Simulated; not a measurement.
**C4H9 radical: one molecule under many settings**

Aim: run C4H9 radical under a spread of inputs, and see what each costs and gives.

Program: an electronic-structure code, Gaussian basis. Level of theory: the settings change from run to run. These are calculated values, not measurements.

**1. The relaxed structure**

The geometry comes from an earlier relaxation with PBE0-D4 in a triple-zeta def2 set; it is a stationary point, not always the lowest conformer.

SMILES `C[CH]CC`, 13 atoms, charge 0, spin multiplicity 2.

Atoms are counted from 1 here; the program's logs count them from 0.

Bond lengths: C1–C2 1.481 Å, C1–H5 1.092 Å, C1–H6 1.102 Å, C1–H7 1.096 Å, C2–C3 1.483 Å, C2–H8 1.086 Å, C3–C4 1.520 Å, C3–H9 1.104 Å, C3–H10 1.099 Å, C4–H11 1.092 Å, C4–H12 1.093 Å, C4–H13 1.093 Å. Angles: C2–C1–H5 112.1°, C2–C1–H6 111.9°, C2–C1–H7 111.5°, H5–C1–H6 107.0°, H5–C1–H7 108.1°, H6–C1–H7 106.0°, C1–C2–C3 121.1°, C1–C2–H8 119.2°, C3–C2–H8 118.5°, C2–C3–C4 113.8°, C2–C3–H9 109.7°, C2–C3–H10 109.4°, C4–C3–H9 109.1°, C4–C3–H10 110.0°, H9–C3–H10 104.5°, C3–C4–H11 111.5°, C3–C4–H12 110.9°, C3–C4–H13 110.9° and more.

Coordinates:

| atom | x (Å) | y (Å) | z (Å) |
| --- | --- | --- | --- |
| C1 | -0.7165 | 1.8548 | 0.1502 |
| C2 | -0.2585 | 0.4950 | 0.5154 |
| C3 | 0.1522 | -0.4790 | -0.5244 |
| C4 | 0.7940 | -1.7386 | 0.0346 |
| H5 | -0.7955 | 2.5096 | 1.0201 |
| H6 | -1.7073 | 1.8390 | -0.3318 |
| H7 | -0.0380 | 2.3264 | -0.5704 |
| H8 | -0.4223 | 0.1344 | 1.5264 |
| H9 | -0.7218 | -0.7600 | -1.1380 |
| H10 | 0.8379 | 0.0096 | -1.2311 |
| H11 | 1.0694 | -2.4341 | -0.7610 |
| H12 | 1.6975 | -1.4983 | 0.6004 |
| H13 | 0.1090 | -2.2587 | 0.7096 |

**2. B3LYP/x2c-TZVPPall**

This run has D3(BJ) with three-body dispersion.

Contents of in.yaml:

```yaml
crystal:
  periodic: [false, false, false]
  atoms:
    - {symbol: C, position_ang: [-0.716515, 1.854834, 0.150188]}
    - {symbol: C, position_ang: [-0.258472, 0.495004, 0.515447]}
    - {symbol: C, position_ang: [0.152200, -0.479042, -0.524370]}
    - {symbol: C, position_ang: [0.793981, -1.738570, 0.034568]}
    - {symbol: H, position_ang: [-0.795465, 2.509562, 1.020147]}
    - {symbol: H, position_ang: [-1.707279, 1.838974, -0.331799]}
    - {symbol: H, position_ang: [-0.038046, 2.326352, -0.570425]}
    - {symbol: H, position_ang: [-0.422302, 0.134436, 1.526358]}
    - {symbol: H, position_ang: [-0.721837, -0.760037, -1.137950]}
    - {symbol: H, position_ang: [0.837866, 0.009596, -1.231070]}
    - {symbol: H, position_ang: [1.069404, -2.434134, -0.761036]}
    - {symbol: H, position_ang: [1.697466, -1.498304, 0.600370]}
    - {symbol: H, position_ang: [0.108990, -2.258680, 0.709582]}
basis:
  gaussian: {orbitals: x2c-TZVPPall}
magnetization: {spin_polarized: true, initial_magnetization: 1}
hamiltonian: {xc: {name: B3LYP}, dispersion: d3bjatm}
output: {forces: true}
```

The run is started by

```bash
$ dft run in.yaml --threads 4 --pin off --events-out ev --progress --plain --max-ram 10444MiB
```

Standard output, shortened:

```text
Functional definition: B3LYP
  name "B3LYP"
  cite "Stephens, Devlin, Chabalowski & Frisch, J. Phys. Chem. 98, 11623 (1994) doi:10.1021/j100096a001"
  cite "Becke, Phys. Rev. A 38, 3098 (1988) doi:10.1103/PhysRevA.38.3098"
  cite "Lee, Yang & Parr, Phys. Rev. B 37, 785 (1988) doi:10.1103/PhysRevB.37.785"
  cite "Vosko, Wilk & Nusair, Can. J. Phys. 58, 1200 (1980) doi:10.1139/p80-159"
[...]
1251 factors; their error is unknown
[...]
mean field -4297.18611880 eV, -157.9186771284 hartree, gradient 5.0e-5 eV, S^2 0.754157; 0 other end points of the search recorded, 0 dependent functions left out
[...]
reference -4297.18642047 eV, -157.9186882147 hartree; 17, 16 occupied and 233, 234 virtual orbitals, 1251 factors
Total energy: -4297.55091130 eV, -157.9320830056 hartree
Relativity: scalar
Atom 0 at    -0.716515     1.854834     0.150188 Å, force    -0.029071     0.151384    -0.005870 eV/Å
Atom 1 at    -0.258472     0.495004     0.515447 Å, force    -0.020162    -0.047775     0.163704 eV/Å
Atom 2 at     0.152200    -0.479042    -0.524370 Å, force    -0.034384     0.084954    -0.162542 eV/Å
Atom 3 at     0.793981    -1.738570     0.034568 Å, force     0.101750    -0.207264     0.070264 eV/Å
Atom 4 at    -0.795465     2.509562     1.020147 Å, force    -0.002820    -0.025728    -0.045844 eV/Å
Atom 5 at    -1.707279     1.838974    -0.331799 Å, force     0.027310     0.009998     0.008141 eV/Å
Atom 6 at    -0.038046     2.326352    -0.570425 Å, force    -0.036177    -0.014807     0.025595 eV/Å
Atom 7 at    -0.422302     0.134436     1.526358 Å, force     0.014282     0.031515    -0.074547 eV/Å
Atom 8 at    -0.721837    -0.760037    -1.137950 Å, force     0.035304     0.010195     0.013625 eV/Å
Atom 9 at     0.837866     0.009596    -1.231070 Å, force    -0.038152    -0.026622     0.026180 eV/Å
Atom 10 at     1.069404    -2.434134    -0.761036 Å, force    -0.010901     0.029457     0.044518 eV/Å
Atom 11 at     1.697466    -1.498304     0.600370 Å, force    -0.046653    -0.018284    -0.029157 eV/Å
Atom 12 at     0.108990    -2.258680     0.709582 Å, force     0.039673     0.022978    -0.034067 eV/Å
Dipole moment:    -0.032910     0.003687    -0.036456 e Å
```

Run time: 4.7 s. Hardware: 4 threads of Arm Neoverse V1, shared host; peak memory 0.7 GiB.

Largest force 0.241 eV/Å, dipole 0.24 D, ⟨S²⟩ 0.754.

**3. revPBE/ANO-RCC-VTZP**

This run has charge -1, multiplicity 1, D3(BJ) dispersion.

in.yaml: that of step 2 with these lines changed.

```diff
@@ -17,5 +17,5 @@
 basis:
-  gaussian: {orbitals: x2c-TZVPPall}
-magnetization: {spin_polarized: true, initial_magnetization: 1}
-hamiltonian: {xc: {name: B3LYP}, dispersion: d3bjatm}
+  gaussian: {orbitals: ANO-RCC-VTZP}
+total_charge: -1
+hamiltonian: {xc: {name: revPBE}, dispersion: d3bj}
 output: {forces: true}
```

Launched as before.

Standard output, shortened:

```text
Functional definition: revPBE
  name "revPBE"
  cite "Zhang & Yang, Phys. Rev. Lett. 80, 890 (1998) doi:10.1103/PhysRevLett.80.890"
  cite "Perdew, Burke & Ernzerhof, Phys. Rev. Lett. 77, 3865 (1996) doi:10.1103/PhysRevLett.77.3865"
[...]
1379 factors; their error is unknown
[...]
mean field -4295.06618460 eV, -157.8407709838 hartree, gradient 3.8e-5 eV, S^2 0.000000; 2 other end points of the search recorded, 0 dependent functions left out
[...]
reference -4295.06626175 eV, -157.8407738188 hartree; 17, 17 occupied and 229, 229 virtual orbitals, 1379 factors
Total energy: -4295.64607103 eV, -157.8620814167 hartree
Relativity: scalar
Atom 0 at    -0.716515     1.854834     0.150188 Å, force     0.554372    -0.627689     0.274389 eV/Å
Atom 1 at    -0.258472     0.495004     0.515447 Å, force     1.194630     0.079655     0.646031 eV/Å
[...]
Atom 3 at     0.793981    -1.738570     0.034568 Å, force     0.081089    -0.073219    -0.124900 eV/Å
Atom 4 at    -0.795465     2.509562     1.020147 Å, force    -0.022093     0.239489     0.222929 eV/Å
Atom 5 at    -1.707279     1.838974    -0.331799 Å, force    -1.027331     0.302407    -0.594141 eV/Å
Atom 6 at    -0.038046     2.326352    -0.570425 Å, force     0.155615     0.349473    -0.286948 eV/Å
Atom 7 at    -0.422302     0.134436     1.526358 Å, force    -0.459629    -0.202360     0.141855 eV/Å
Atom 8 at    -0.721837    -0.760037    -1.137950 Å, force    -0.649246    -0.658138    -0.768850 eV/Å
Atom 9 at     0.837866     0.009596    -1.231070 Å, force     0.149657     0.029908    -0.312244 eV/Å
Atom 10 at     1.069404    -2.434134    -0.761036 Å, force     0.083602    -0.347516    -0.299044 eV/Å
Atom 11 at     1.697466    -1.498304     0.600370 Å, force     0.230711     0.144770     0.218068 eV/Å
Atom 12 at     0.108990    -2.258680     0.709582 Å, force    -0.175274    -0.106856     0.175557 eV/Å
Dipole moment:    -0.147869     0.190883    -0.030371 e Å
```

It took 8 s on 4 threads of Arm Neoverse V1, shared host; peak memory 0.54 GiB.

Largest force 1.360 eV/Å.

**4. wPBEh/x2c-TZVPPall**

Options: charge +1, multiplicity 1, unrestricted orbitals, coordinates scaled by 0.92, density fitting with cc-pVTZ-jkfit.

Contents of in.yaml:

```yaml
crystal:
  periodic: [false, false, false]
  atoms:
    - {symbol: C, position_ang: [-0.659194, 1.706447, 0.138173]}
    - {symbol: C, position_ang: [-0.237794, 0.455404, 0.474211]}
    - {symbol: C, position_ang: [0.140024, -0.440719, -0.482421]}
    - {symbol: C, position_ang: [0.730463, -1.599485, 0.031802]}
    - {symbol: H, position_ang: [-0.731828, 2.308797, 0.938535]}
    - {symbol: H, position_ang: [-1.570697, 1.691856, -0.305255]}
    - {symbol: H, position_ang: [-0.035002, 2.140244, -0.524791]}
    - {symbol: H, position_ang: [-0.388518, 0.123681, 1.404250]}
    - {symbol: H, position_ang: [-0.664090, -0.699234, -1.046914]}
    - {symbol: H, position_ang: [0.770837, 0.008828, -1.132584]}
    - {symbol: H, position_ang: [0.983851, -2.239403, -0.700153]}
    - {symbol: H, position_ang: [1.561668, -1.378440, 0.552340]}
    - {symbol: H, position_ang: [0.100271, -2.077985, 0.652815]}
basis:
  gaussian: {orbitals: x2c-TZVPPall, fitting: {mean_field: cc-pVTZ-jkfit}}
total_charge: 1
magnetization: {spin_polarized: true, initial_magnetization: 0}
hamiltonian: {xc: {name: wPBEh}}
output: {forces: true}
```

Launched as before.

Standard output, shortened:

```text
Functional definition: wPBEh
  name "wPBEh"
  cite "Heyd, Scuseria & Ernzerhof, J. Chem. Phys. 118, 8207 (2003) doi:10.1063/1.1564060"
  cite "Krukau, Vydrov, Izmaylov & Scuseria, J. Chem. Phys. 125, 224106 (2006) doi:10.1063/1.2404663"
  cite "Heyd & Scuseria, J. Chem. Phys. 120, 7274 (2004) doi:10.1063/1.1668634"
  cite "Ernzerhof & Perdew, J. Chem. Phys. 109, 3313 (1998) doi:10.1063/1.476928"
  cite "Perdew, Burke & Ernzerhof, Phys. Rev. Lett. 77, 3865 (1996) doi:10.1103/PhysRevLett.77.3865"
  parent pbe
[...]
586 factors; integrals over basis functions are off by at most 6.5e-1 eV
586 factors; integrals over basis functions are off by at most 1.8e-7 eV
[...]
mean field -4282.32853925 eV, -157.3726711508 hartree, gradient 4.9e-5 eV, S^2 0.000000; 0 other end points of the search recorded, 0 dependent functions left out
[...]
Atom 3 at     0.730463    -1.599485     0.031802 Å, force     0.337281    -1.100015     0.327022 eV/Å
Atom 4 at    -0.731828     2.308797     0.938535 Å, force    -0.555415     2.297228     2.956333 eV/Å
Atom 5 at    -1.570697     1.691856    -0.305255 Å, force    -3.280871    -0.329548    -1.653771 eV/Å
Atom 6 at    -0.035002     2.140244    -0.524791 Å, force     2.037864     1.492941    -2.756710 eV/Å
Atom 7 at    -0.388518     0.123681     1.404250 Å, force    -0.165704    -1.250347     4.004893 eV/Å
Atom 8 at    -0.664090    -0.699234    -1.046914 Å, force    -3.150751    -0.366556    -2.031058 eV/Å
Atom 9 at     0.770837     0.008828    -1.132584 Å, force     1.875783     1.906927    -2.722013 eV/Å
Atom 10 at     0.983851    -2.239403    -0.700153 Å, force     0.980922    -2.392606    -2.571958 eV/Å
Atom 11 at     1.561668    -1.378440     0.552340 Å, force     3.111902     0.626013     1.852595 eV/Å
Atom 12 at     0.100271    -2.077985     0.652815 Å, force    -2.193343    -1.949846     2.265962 eV/Å
Dipole moment:    -0.239441     0.386179     0.039027 e Å
```

It took 4.9 s on 4 threads of Arm Neoverse V1, shared host; peak memory 0.72 GiB.

Largest force 4.199 eV/Å, ⟨S²⟩ 0.000.

**5. wB97X/6-31G***

Options: restricted open-shell orbitals, atoms shaken by 0.08 Å, density fitting with def2-universal-jkfit, a point charge of 1.00 e beside it, high accuracy.

Contents of in.yaml:

```yaml
crystal:
  periodic: [false, false, false]
  atoms:
    - {symbol: C, position_ang: [-0.770499, 1.862565, 0.069169]}
    - {symbol: C, position_ang: [-0.364407, 0.500179, 0.498304]}
    - {symbol: C, position_ang: [0.134423, -0.310774, -0.424568]}
    - {symbol: C, position_ang: [0.804245, -1.891531, 0.056518]}
    - {symbol: H, position_ang: [-0.815548, 2.490261, 0.893191]}
    - {symbol: H, position_ang: [-1.706369, 1.901760, -0.336450]}
    - {symbol: H, position_ang: [-0.101166, 2.390995, -0.816440]}
    - {symbol: H, position_ang: [-0.341678, 0.102738, 1.566620]}
    - {symbol: H, position_ang: [-0.678962, -0.698458, -1.173697]}
    - {symbol: H, position_ang: [0.865378, 0.083315, -1.177546]}
    - {symbol: H, position_ang: [0.923560, -2.539618, -0.887991]}
    - {symbol: H, position_ang: [1.696205, -1.536846, 0.703491]}
    - {symbol: H, position_ang: [0.052647, -2.218594, 0.700270]}
basis:
  gaussian: {orbitals: "6-31G*", fitting: {mean_field: def2-universal-jkfit}, point_charges: [{charge: 1.00, position_ang: [5.874, 0.312, -0.019]}]}
magnetization: {spin_polarized: false, initial_magnetization: 1}
hamiltonian: {xc: {name: wB97X}}
accuracy: high
```

The command is unchanged.

Standard output, shortened:

```text
Functional definition: wB97X
  name "wB97X"
  cite "Chai & Head-Gordon, J. Chem. Phys. 128, 084106 (2008) doi:10.1063/1.2834918"
  cite "Becke, J. Chem. Phys. 107, 8554 (1997) doi:10.1063/1.475007"
[...]
  # The coefficients of nought are those of the uniform gas.
[...]
      + exact_x_lr(omega)
[...]
      + integral(e_c_pw_opposite_spin*poly(b97_u_opposite, 1, cos1, cos2, cos3, cos4))
462 factors; integrals over basis functions are off by at most 6.8e-2 eV
462 factors; integrals over basis functions are off by at most 6.7e-9 eV
[...]
mean field -4290.16802658 eV, -157.6607669965 hartree, gradient 1.6e-8 eV, S^2 0.750000; 0 other end points of the search recorded, 0 dependent functions left out
reference -4290.16802427 eV, -157.6607669118 hartree; 17, 16 occupied and 61, 62 virtual orbitals, 462 factors
Total energy: -4290.16802427 eV, -157.6607669118 hartree
```

Wall time 12 s (4 threads of Arm Neoverse V1, shared host); peak memory 0.67 GiB.

(Continued in part 2 of 2.)
